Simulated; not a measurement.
# LiH− (doublet): wave-function methods side by side, aug-cc-pVTZ

Aim: climb from Hartree-Fock through coupled cluster for LiH− (doublet) at one geometry and basis, and see what each rung misses.

Program: an electronic-structure code, Gaussian basis. Level of theory: aug-cc-pVTZ, core rule «outside noble gas», up to 1 orbitals frozen. These are calculated values, not measurements.

Plan: UHF; CCSD(T) on ROHF; CCSD(T) on UHF; BCCD(T) on ROHF; CCSDT on ROHF; CCSDT on UHF; Full CI; Full CI, several states.

18 further runs of the same task are left out: 8 for a known fault of the program, 4 that didn't finish, 6 set aside as unsound or not needed. Runs told in other sessions of the task aren't counted.

**1. The system**

The geometry is a PBE0/def2-TZVPD stationary point (not a proven minimum).

2 atoms, charge -1, spin multiplicity 2.

Atoms are counted from 1 here; the program's logs count them from 0.

Bond lengths: Li1–H2 1.703 Å.

In the tables R marks a restricted open-shell determinant and U an unrestricted one; energies count from the table's Hartree-Fock row.

**2. UHF**

in.yaml

```yaml
crystal:
  periodic: [false, false, false]
  atoms:
    - {symbol: Li, position_ang: [0.000000, 0.000000, 0.000000]}
    - {symbol: H, position_ang: [0.000000, 0.000000, 1.703400]}
basis:
  gaussian: {orbitals: aug-cc-pVTZ}
total_charge: -1
magnetization: {spin_polarized: true, initial_magnetization: 1}
hamiltonian: {xc: hf}
output: {orbitals: {seedname: orbitals}}
```

Command:

```bash
dft run in.yaml --threads 1 --pin off --events-out ev --progress --plain --max-ram 2393MiB
```

The log of the run:

```text
Functional definition: HF
  name "HF"
  cite "Fock, Z. Phys. 61, 126 (1930) doi:10.1007/BF01340294"
  parent pbe
  exchange = exact_x
  correlation = 0
235 factors; their error is unknown
mean field evaluation 1: about -216.9699 eV, gradient 3.6e0 eV
mean field evaluation 2: about -217.4158 eV, gradient 1.6e0 eV
mean field evaluation 4: about -217.5754 eV, gradient 5.3e-1 eV
mean field evaluation 8: about -217.5898 eV, gradient 9.8e-2 eV
mean field evaluation 16: about -216.3752 eV, gradient 4.1e0 eV
mean field evaluation 32: about -216.7855 eV, gradient 9.6e-1 eV
mean field evaluation 64: about -217.5869 eV, gradient 2.0e-1 eV
mean field evaluation 96: about -216.7868 eV, gradient 1.1e0 eV
mean field -217.59016684 eV, -7.9962911434 hartree, gradient 2.0e-5 eV, S^2 0.750441; 3 other end points of the search recorded, 0 dependent functions left out
reference -217.59016684 eV, -7.9962911434 hartree; 3, 2 occupied and 66, 67 virtual orbitals, 235 factors
Total energy: -217.59016684 eV, -7.9962911434 hartree
```

Run time: 0.39 s. Hardware: 1 thread of Arm Neoverse V1, shared host.

From the report: ⟨S²⟩ of the determinant 0.750 (pure doublet: 0.75).

**3. CCSD(T) on ROHF**

in.yaml

```yaml
crystal:
  periodic: [false, false, false]
  atoms:
    - {symbol: Li, position_ang: [0.000000, 0.000000, 0.000000]}
    - {symbol: H, position_ang: [0.000000, 0.000000, 1.703400]}
basis:
  gaussian: {orbitals: aug-cc-pVTZ}
total_charge: -1
magnetization: {spin_polarized: false, initial_magnetization: 1}
correlation: {method: ccsd_t, electrons: outside_noble_gas}
output: {forces: true}
```

Launched as before.

The log of the run:

```text
Functional definition: HF
  name "HF"
  cite "Fock, Z. Phys. 61, 126 (1930) doi:10.1007/BF01340294"
  parent pbe
  exchange = exact_x
  correlation = 0
339 factors; integrals over basis functions are off by at most 7.8e-4 eV
mean field evaluation 1: about -216.9339 eV, gradient 5.0e0 eV
mean field evaluation 2: about -216.9339 eV, gradient 5.0e0 eV
mean field evaluation 4: about -217.5585 eV, gradient 6.4e-1 eV
mean field evaluation 8: about -217.5893 eV, gradient 8.2e-2 eV
mean field evaluation 16: about -216.9339 eV, gradient 5.0e0 eV
mean field evaluation 32: about -216.8714 eV, gradient 6.0e-7 eV
mean field evaluation 64: about -217.2546 eV, gradient 9.1e-1 eV
mean field evaluation 96: about -217.5895 eV, gradient 4.2e-2 eV
mean field evaluation 128: about -216.9135 eV, gradient 6.7e-1 eV
mean field evaluation 160: about -216.6938 eV, gradient 2.6e-3 eV
mean field evaluation 192: about -216.5907 eV, gradient 4.6e-4 eV
mean field evaluation 224: about -214.1952 eV, gradient 6.6e-2 eV
mean field evaluation 256: about -216.9615 eV, gradient 2.0e0 eV
mean field evaluation 288: about -215.9409 eV, gradient 2.0e0 eV
mean field evaluation 320: about -214.1955 eV, gradient 3.1e-3 eV
mean field evaluation 352: about -216.8714 eV, gradient 9.1e-4 eV
mean field evaluation 384: about -216.5907 eV, gradient 1.4e-3 eV
mean field evaluation 416: about -215.9287 eV, gradient 9.2e-2 eV
mean field -217.58927696 eV, -7.9962584411 hartree, gradient 4.2e-6 eV, S^2 0.750000; 16 other end points of the search recorded, 0 dependent functions left out
mean field evaluation 448: about -217.1635 eV, gradient 1.8e0 eV
mean field evaluation 480: about -216.6547 eV, gradient 1.5e-1 eV
determinant -217.58927696 eV, -7.9962584411 hartree, with singles and doubles -218.67976083 eV, -8.0363329841 hartree
determinant -216.87143230 eV, -7.9698781361 hartree, with singles and doubles -217.95015906 eV, -8.0095206135 hartree
determinant -216.69385265 eV, -7.9633522047 hartree, with singles and doubles -217.78310184 eV, -8.0033813740 hartree
determinant -216.59066146 eV, -7.9595599981 hartree, with singles and doubles -217.66027054 eV, -7.9988674068 hartree
determinant -215.92866690 eV, -7.9352321467 hartree, with singles and doubles -217.07968140 eV, -7.9775311496 hartree
determinant -214.19551488 eV, -7.8715399848 hartree, with singles and doubles -215.27717635 eV, -7.9112903108 hartree
1 core orbitals not correlated: weight in the atoms' cores, before any rotation towards them, 1.000 or more for the frozen orbitals, at most 0.000 for the correlated occupied ones
reference -217.58927696 eV, -7.9962584411 hartree; 2, 1 occupied and 66, 67 virtual orbitals, 339 factors
second order -0.79906113 eV of doubles, -0.00030396 eV of singles
cycle   1  -1.03051868 eV  change   -7.6e-2 eV  update   1.8e-2
cycle   2  -1.03316622 eV  change   -2.6e-3 eV  update   6.5e-3
cycle   3  -1.03470435 eV  change   -1.5e-3 eV  update   4.0e-3
cycle   4  -1.03571235 eV  change   -1.0e-3 eV  update   2.0e-3
cycle   5  -1.03605204 eV  change   -3.4e-4 eV  update   1.1e-3
cycle   6  -1.03598421 eV  change    6.8e-5 eV  update   4.3e-4
cycle   7  -1.03592641 eV  change    5.8e-5 eV  update   1.8e-4
cycle   8  -1.03592972 eV  change   -3.3e-6 eV  update   7.2e-5
cycle   9  -1.03593558 eV  change   -5.9e-6 eV  update   3.0e-5
cycle  10  -1.03593300 eV  change    2.6e-6 eV  update   1.2e-5
cycle  11  -1.03593084 eV  change    2.2e-6 eV  update   5.8e-6
cycle  12  -1.03592957 eV  change    1.3e-6 eV  update   2.9e-6
cycle  13  -1.03592942 eV  change    1.5e-7 eV  update   1.2e-6
cycle  14  -1.03592950 eV  change   -8.3e-8 eV  update   5.2e-7
cycle  15  -1.03592961 eV  change   -1.1e-7 eV  update   2.5e-7
perturbative correction -0.00803156 eV, -0.0002951544 hartree
the calculation of the forces begins
Total energy: -218.63323814 eV, -8.0346233066 hartree
Atom 0 at     0.000000     0.000000     0.000000 Å, force     0.000000     0.000000     0.059357 eV/Å
Atom 1 at     0.000000     0.000000     1.703400 Å, force    -0.000000    -0.000000    -0.059357 eV/Å
Dipole moment:    -0.000000    -0.000000     1.122219 e Å
```

It took 7 s on 1 thread of Arm Neoverse V1, shared host; peak memory 0.3 GiB.

From the report: correlation -1.0440 eV; T1 0.017; largest double amplitude 0.03.

**4. CCSD(T) on UHF**

in.yaml: that of step 3 with these lines changed.

```diff
@@ -8,3 +8,3 @@
 total_charge: -1
-magnetization: {spin_polarized: false, initial_magnetization: 1}
+magnetization: {spin_polarized: true, initial_magnetization: 1}
 correlation: {method: ccsd_t, electrons: outside_noble_gas}
```

Launched as before.

The log of the run:

```text
Functional definition: HF
  name "HF"
  cite "Fock, Z. Phys. 61, 126 (1930) doi:10.1007/BF01340294"
  parent pbe
  exchange = exact_x
  correlation = 0
339 factors; integrals over basis functions are off by at most 7.8e-4 eV
mean field evaluation 1: about -216.9598 eV, gradient 3.6e0 eV
mean field evaluation 2: about -216.9601 eV, gradient 3.6e0 eV
mean field evaluation 4: about -217.5237 eV, gradient 8.3e-1 eV
mean field evaluation 8: about -217.5902 eV, gradient 1.2e-2 eV
mean field evaluation 16: about -217.5225 eV, gradient 8.3e-1 eV
mean field evaluation 32: about -216.9100 eV, gradient 8.3e-1 eV
mean field evaluation 64: about -217.1730 eV, gradient 1.5e0 eV
mean field evaluation 96: about -217.3410 eV, gradient 9.3e-1 eV
mean field evaluation 128: about -216.6945 eV, gradient 1.6e-2 eV
mean field evaluation 160: about -216.5910 eV, gradient 2.6e-3 eV
mean field evaluation 192: about -215.2348 eV, gradient 1.7e0 eV
mean field evaluation 224: about -214.5926 eV, gradient 6.9e-3 eV
mean field evaluation 256: about -214.4331 eV, gradient 1.8e-1 eV
mean field evaluation 288: about -216.8723 eV, gradient 1.6e-2 eV
mean field evaluation 320: about -216.6006 eV, gradient 1.7e0 eV
mean field evaluation 352: about -214.8409 eV, gradient 5.2e-2 eV
mean field evaluation 384: about -214.6833 eV, gradient 1.7e-1 eV
mean field evaluation 416: about -213.7405 eV, gradient 6.9e-1 eV
mean field evaluation 448: about -214.2237 eV, gradient 1.1e0 eV
mean field evaluation 480: about -214.5926 eV, gradient 5.9e-4 eV
mean field -217.59016408 eV, -7.9962910419 hartree, gradient 8.6e-6 eV, S^2 0.750441; 21 other end points of the search recorded, 0 dependent functions left out
determinant -217.59016408 eV, -7.9962910419 hartree, with singles and doubles -218.68245429 eV, -8.0364319669 hartree
determinant -216.87229231 eV, -7.9699097409 hartree, with singles and doubles -217.95262524 eV, -8.0096112440 hartree
determinant -216.69449081 eV, -7.9633756563 hartree, with singles and doubles -217.78322653 eV, -8.0033859562 hartree
determinant -216.59086131 eV, -7.9595673427 hartree, with singles and doubles -217.66137606 eV, -7.9989080342 hartree
determinant -215.93978777 eV, -7.9356408313 hartree, with singles and doubles -217.08325708 eV, -7.9776625533 hartree
determinant -214.84029070 eV, -7.8952350592 hartree, with singles and doubles -215.00226549 eV, -7.9011875229 hartree
determinant -214.70721373 eV, -7.8903445708 hartree, with singles and doubles -214.90018372 eV, -7.8974360870 hartree
determinant -214.63049909 eV, -7.8875253597 hartree, with singles and doubles -214.78898848 eV, -7.8933497374 hartree
determinant -214.59259315 eV, -7.8861323422 hartree, with singles and doubles -215.61262157 eV, -7.9236176953 hartree
determinant -214.43028703 eV, -7.8801677023 hartree, with singles and doubles -214.43028703 eV, -7.8801677023 hartree
determinant -214.33646528 eV, -7.8767198166 hartree, with singles and doubles -215.40198453 eV, -7.9158769269 hartree
determinant -217.59016408 eV, -7.9962910419 hartree, with singles and doubles -218.62536309 eV, -8.0343339040 hartree
determinant -216.87229231 eV, -7.9699097409 hartree, with singles and doubles -217.90066644 eV, -8.0077017933 hartree
determinant -216.69449081 eV, -7.9633756563 hartree, with singles and doubles -217.72714390 eV, -8.0013249575 hartree
determinant -216.59086131 eV, -7.9595673427 hartree, with singles and doubles -217.60773584 eV, -7.9969367924 hartree
determinant -215.93978777 eV, -7.9356408313 hartree, with singles and doubles -217.03095795 eV, -7.9757405956 hartree
determinant -214.84029070 eV, -7.8952350592 hartree, with singles and doubles -214.99684628 eV, -7.9009883705 hartree
determinant -214.70721373 eV, -7.8903445708 hartree, with singles and doubles -214.89009556 eV, -7.8970653541 hartree
determinant -214.63049909 eV, -7.8875253597 hartree, with singles and doubles -214.76248916 eV, -7.8923759054 hartree
determinant -214.59259315 eV, -7.8861323422 hartree, with singles and doubles -215.68149612 eV, -7.9261487881 hartree
1 core orbitals not correlated: weight in the atoms' cores, before any rotation towards them, 1.000 or more for the frozen orbitals, at most 0.000 for the correlated occupied ones
reference -217.59016408 eV, -7.9962910419 hartree; 2, 1 occupied and 66, 67 virtual orbitals, 339 factors
second order -0.79887091 eV of doubles, -0.00000000 eV of singles
cycle   1  -1.03516566 eV  change    3.3e-5 eV  update   6.2e-4
cycle   2  -1.03515923 eV  change    6.4e-6 eV  update   4.3e-4
cycle   3  -1.03513831 eV  change    2.1e-5 eV  update   2.4e-4
cycle   4  -1.03512393 eV  change    1.4e-5 eV  update   8.3e-5
cycle   5  -1.03513669 eV  change   -1.3e-5 eV  update   3.5e-5
cycle   6  -1.03515365 eV  change   -1.7e-5 eV  update   1.2e-5
cycle   7  -1.03515888 eV  change   -5.2e-6 eV  update   4.6e-6
cycle   8  -1.03515806 eV  change    8.2e-7 eV  update   1.9e-6
cycle   9  -1.03515702 eV  change    1.0e-6 eV  update   1.0e-6
cycle  10  -1.03515686 eV  change    1.6e-7 eV  update   4.4e-7
cycle  11  -1.03515696 eV  change   -1.0e-7 eV  update   2.2e-7
perturbative correction -0.00797277 eV, -0.0002929940 hartree
the calculation of the forces begins
Total energy: -218.63329381 eV, -8.0346253524 hartree
Atom 0 at     0.000000     0.000000     0.000000 Å, force    -0.000000     0.000000     0.059269 eV/Å
Atom 1 at     0.000000     0.000000     1.703400 Å, force     0.000000    -0.000000    -0.059269 eV/Å
Dipole moment:     0.000000     0.000000     1.121950 e Å
```

It took 13 s on 1 thread of Arm Neoverse V1, shared host; peak memory 0.31 GiB.

From the report: ⟨S²⟩ of the determinant 0.750 (pure doublet: 0.75); correlation -1.0431 eV; T1 0.016; largest double amplitude 0.03.

**5. BCCD(T) on ROHF**

in.yaml

```yaml
crystal:
  periodic: [false, false, false]
  atoms:
    - {symbol: Li, position_ang: [0.000000, 0.000000, 0.000000]}
    - {symbol: H, position_ang: [0.000000, 0.000000, 1.703400]}
basis:
  gaussian: {orbitals: aug-cc-pVTZ}
total_charge: -1
magnetization: {spin_polarized: false, initial_magnetization: 1}
correlation: {method: bccd_t, electrons: outside_noble_gas}
```

Same command.

The log of the run:

```text
Functional definition: HF
  name "HF"
  cite "Fock, Z. Phys. 61, 126 (1930) doi:10.1007/BF01340294"
  parent pbe
  exchange = exact_x
  correlation = 0
339 factors; integrals over basis functions are off by at most 7.8e-4 eV
mean field evaluation 1: about -216.9339 eV, gradient 5.0e0 eV
mean field evaluation 2: about -216.9339 eV, gradient 5.0e0 eV
mean field evaluation 4: about -217.5585 eV, gradient 6.4e-1 eV
mean field evaluation 8: about -217.5893 eV, gradient 8.2e-2 eV
mean field evaluation 16: about -216.9339 eV, gradient 5.0e0 eV
mean field evaluation 32: about -216.8714 eV, gradient 6.0e-7 eV
mean field evaluation 64: about -217.2546 eV, gradient 9.1e-1 eV
mean field evaluation 96: about -217.5895 eV, gradient 4.2e-2 eV
mean field evaluation 128: about -216.9135 eV, gradient 6.7e-1 eV
mean field evaluation 160: about -216.6938 eV, gradient 2.6e-3 eV
mean field evaluation 192: about -216.5907 eV, gradient 4.6e-4 eV
mean field evaluation 224: about -214.1952 eV, gradient 6.6e-2 eV
mean field evaluation 256: about -216.9615 eV, gradient 2.0e0 eV
mean field evaluation 288: about -215.9409 eV, gradient 2.0e0 eV
mean field evaluation 320: about -214.1955 eV, gradient 3.1e-3 eV
mean field evaluation 352: about -216.8714 eV, gradient 9.1e-4 eV
mean field evaluation 384: about -216.5907 eV, gradient 1.4e-3 eV
mean field evaluation 416: about -215.9287 eV, gradient 9.2e-2 eV
mean field -217.58927696 eV, -7.9962584411 hartree, gradient 4.2e-6 eV, S^2 0.750000; 16 other end points of the search recorded, 0 dependent functions left out
mean field evaluation 448: about -217.1635 eV, gradient 1.8e0 eV
mean field evaluation 480: about -216.6547 eV, gradient 1.5e-1 eV
determinant -217.58927696 eV, -7.9962584411 hartree, with singles and doubles -218.67976083 eV, -8.0363329841 hartree
determinant -216.87143230 eV, -7.9698781361 hartree, with singles and doubles -217.95015906 eV, -8.0095206135 hartree
determinant -216.69385265 eV, -7.9633522047 hartree, with singles and doubles -217.78310184 eV, -8.0033813740 hartree
determinant -216.59066146 eV, -7.9595599981 hartree, with singles and doubles -217.66027054 eV, -7.9988674068 hartree
determinant -215.92866690 eV, -7.9352321467 hartree, with singles and doubles -217.07968140 eV, -7.9775311496 hartree
determinant -214.19551488 eV, -7.8715399848 hartree, with singles and doubles -215.27717635 eV, -7.9112903108 hartree
1 core orbitals not correlated: weight in the atoms' cores, before any rotation towards them, 1.000 or more for the frozen orbitals, at most 0.000 for the correlated occupied ones
reference -217.58927696 eV, -7.9962584411 hartree; 2, 1 occupied and 66, 67 virtual orbitals, 339 factors
second order -0.79906113 eV of doubles, -0.00030396 eV of singles
cycle   1  -1.03080419 eV  change   -7.6e-2 eV  update   1.8e-2
cycle   2  -1.03378861 eV  change   -3.0e-3 eV  update   6.6e-3
cycle   3  -1.03502549 eV  change   -1.2e-3 eV  update   4.0e-3
cycle   4  -1.03588458 eV  change   -8.6e-4 eV  update   2.0e-3
cycle   5  -1.03611959 eV  change   -2.4e-4 eV  update   1.1e-3
cycle   6  -1.03596840 eV  change    1.5e-4 eV  update   4.6e-4
cycle   7  -1.03589607 eV  change    7.2e-5 eV  update   1.9e-4
cycle   8  -1.03590661 eV  change   -1.1e-5 eV  update   8.0e-5
cycle   9  -1.03591582 eV  change   -9.2e-6 eV  update   3.3e-5
cycle  10  -1.03591457 eV  change    1.2e-6 eV  update   1.5e-5
cycle  11  -1.03591282 eV  change    1.8e-6 eV  update   7.1e-6
cycle  12  -1.03591141 eV  change    1.4e-6 eV  update   3.6e-6
perturbative correction -0.00825387 eV, -0.0003033243 hartree
Total energy: -218.63344224 eV, -8.0346308074 hartree
```

It took 3.1 s on 1 thread of Arm Neoverse V1, shared host.

From the report: correlation -1.0442 eV; largest double amplitude 0.03.

**6. CCSDT on ROHF**

in.yaml: that of step 5 with these lines changed.

```diff
@@ -9,2 +9,2 @@
 magnetization: {spin_polarized: false, initial_magnetization: 1}
-correlation: {method: bccd_t, electrons: outside_noble_gas}
+correlation: {method: ccsdt, electrons: outside_noble_gas}
```

The command is unchanged.

The log of the run:

```text
Functional definition: HF
  name "HF"
  cite "Fock, Z. Phys. 61, 126 (1930) doi:10.1007/BF01340294"
  parent pbe
  exchange = exact_x
  correlation = 0
683 factors; integrals over basis functions are off by at most 1.8e-7 eV
mean field evaluation 1: about -216.9339 eV, gradient 5.0e0 eV
mean field evaluation 2: about -216.9339 eV, gradient 5.0e0 eV
mean field evaluation 4: about -217.5586 eV, gradient 6.4e-1 eV
mean field evaluation 8: about -217.5893 eV, gradient 8.2e-2 eV
mean field evaluation 16: about -216.9339 eV, gradient 5.0e0 eV
mean field evaluation 32: about -216.8714 eV, gradient 5.7e-7 eV
mean field evaluation 64: about -217.2546 eV, gradient 9.1e-1 eV
mean field evaluation 96: about -217.0539 eV, gradient 7.5e-1 eV
mean field evaluation 128: about -217.5735 eV, gradient 3.1e-1 eV
mean field evaluation 160: about -216.6939 eV, gradient 1.9e-3 eV
mean field evaluation 192: about -216.5909 eV, gradient 3.1e-3 eV
mean field evaluation 224: about -214.2113 eV, gradient 2.8e0 eV
mean field evaluation 256: about -216.6325 eV, gradient 5.2e-1 eV
mean field evaluation 288: about -216.7380 eV, gradient 4.1e-1 eV
mean field evaluation 320: about -214.1948 eV, gradient 6.5e-2 eV
mean field evaluation 352: about -216.8570 eV, gradient 2.4e-1 eV
mean field evaluation 384: about -216.5908 eV, gradient 8.9e-3 eV
mean field evaluation 416: about -215.9287 eV, gradient 5.5e-3 eV
mean field -217.58927913 eV, -7.9962585207 hartree, gradient 4.2e-6 eV, S^2 0.750000; 18 other end points of the search recorded, 0 dependent functions left out
mean field evaluation 448: about -217.5861 eV, gradient 2.5e-1 eV
mean field evaluation 480: about -216.6937 eV, gradient 1.6e-1 eV
determinant -217.58927913 eV, -7.9962585207 hartree, with singles and doubles -218.67978318 eV, -8.0363338054 hartree
determinant -216.87143470 eV, -7.9698782244 hartree, with singles and doubles -217.95019241 eV, -8.0095218391 hartree
determinant -216.69385700 eV, -7.9633523644 hartree, with singles and doubles -217.78312414 eV, -8.0033821935 hartree
determinant -216.59066807 eV, -7.9595602413 hartree, with singles and doubles -217.66027440 eV, -7.9988675488 hartree
determinant -215.92866794 eV, -7.9352321850 hartree, with singles and doubles -217.07954407 eV, -7.9775261027 hartree
determinant -214.19551574 eV, -7.8715400167 hartree, with singles and doubles -215.27698954 eV, -7.9112834456 hartree
1 core orbitals not correlated: weight in the atoms' cores, before any rotation towards them, 1.000 or more for the frozen orbitals, at most 0.000 for the correlated occupied ones
reference -217.58927913 eV, -7.9962585207 hartree; 2, 1 occupied and 66, 67 virtual orbitals, 683 factors
second order -0.79906783 eV of doubles, -0.00030396 eV of singles
cycle   1  -0.95208281 eV  change   -1.5e-1 eV  update   4.0e-2
cycle   2  -1.03930168 eV  change   -8.7e-2 eV  update   1.9e-2
cycle   3  -1.04552863 eV  change   -6.2e-3 eV  update   8.3e-3
cycle   4  -1.04873338 eV  change   -3.2e-3 eV  update   4.6e-3
cycle   5  -1.04847150 eV  change    2.6e-4 eV  update   1.9e-3
cycle   6  -1.04813135 eV  change    3.4e-4 eV  update   9.5e-4
cycle   7  -1.04822083 eV  change   -8.9e-5 eV  update   4.7e-4
cycle   8  -1.04830265 eV  change   -8.2e-5 eV  update   1.7e-4
cycle   9  -1.04830292 eV  change   -2.6e-7 eV  update   8.5e-5
cycle  10  -1.04828895 eV  change    1.4e-5 eV  update   3.5e-5
cycle  11  -1.04828747 eV  change    1.5e-6 eV  update   1.7e-5
cycle  12  -1.04828708 eV  change    3.8e-7 eV  update   9.0e-6
cycle  13  -1.04828905 eV  change   -2.0e-6 eV  update   3.9e-6
cycle  14  -1.04829024 eV  change   -1.2e-6 eV  update   1.9e-6
cycle  15  -1.04829025 eV  change   -1.2e-8 eV  update   8.6e-7
cycle  16  -1.04828997 eV  change    2.9e-7 eV  update   4.3e-7
cycle  17  -1.04828986 eV  change    1.1e-7 eV  update   2.3e-7
Total energy: -218.63756899 eV, -8.0347824624 hartree
```

Wall time 21 s (1 thread of Arm Neoverse V1, shared host); peak memory 0.45 GiB.

From the report: correlation -1.0483 eV; T1 0.019; largest double amplitude 0.04.

(Continued in part 2 of 2.)
